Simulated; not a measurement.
In plane-wave PAW PBEsol, Y₂C in the trigonal phase (R-3m; Y on 6c, C on 3a) relaxes to a = 3.561 Å, c = 18.280 Å. Y has 3 nearest neighbours from 2.45 Å (trigonal pyramidal); C has 6 nearest neighbours from 2.45 Å (octahedral). Against the elements it lies at -0.33 eV/atom, with no fitted shifts.

Electronic character: metallic (no gap). Gap from PBEsol with spin–orbit coupling: none (metallic).

The bulk modulus is 59.6 GPa. The relaxed-ion elastic constants in GPa are C11 = 147, C12 = 48.0, C13 = 21.6, C14 = -0.7, C33 = 101, C44 = 12.5. The elastic constants imply a Debye temperature near 292 K. The highest mode at Γ lies at 400 cm⁻¹.

Measured, for comparison: ΔH_f (eV/atom) -0.33 [room temperature; 298 K; as given in Amanda Wang, Ryan Kingsbury, Matthew McDermott et al., Scientific Reports (2021), doi:10.1038/s41598-021-94550-5] against -0.33. The calculation is for a static lattice.

The workflow started from a Materials Project entry (that database holds measured and hypothetical structures alike); the Crystallography Open Database files this formula in space group No. 166, but the cells were not matched. Its standing as an ambient phase is unchecked. The cell was relaxed with PBEsol under the symmetry of its start; its stability against distortions is not shown here. The run is not spin-polarised. As this level gives no gap, shear constants depend on the k-mesh and smearing (Fermi–Dirac, 0.1 eV here). As this level gives no gap, phonon frequencies hold no LO–TO term and depend on the k-mesh and smearing (Fermi–Dirac, 0.1 eV here). The references are the lowest solids computed at this level, not always the standard phases. Scalar-relativistic: spin–orbit coupling is off unless named, which matters more the heavier the elements.

Potentials: the later of the program's two PAW sets.
